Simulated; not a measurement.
In LDA in a plane-wave PAW code, Na in the bcc (W type) structure (Im-3m) relaxes to a = 4.053 Å.

Electronic character: metallic (no gap).

Measured, for comparison: a (Å) 4.214 [static lattice; 0 K; as given in Daniel Mejia-Rodriguez, S. B. Trickey, Physical review. B. (2018), arXiv:1807.09216] against 4.053. The calculation is for a static lattice.

Symmetry was held in the LDA relaxation.

Potentials: the later of the program's two PAW sets.
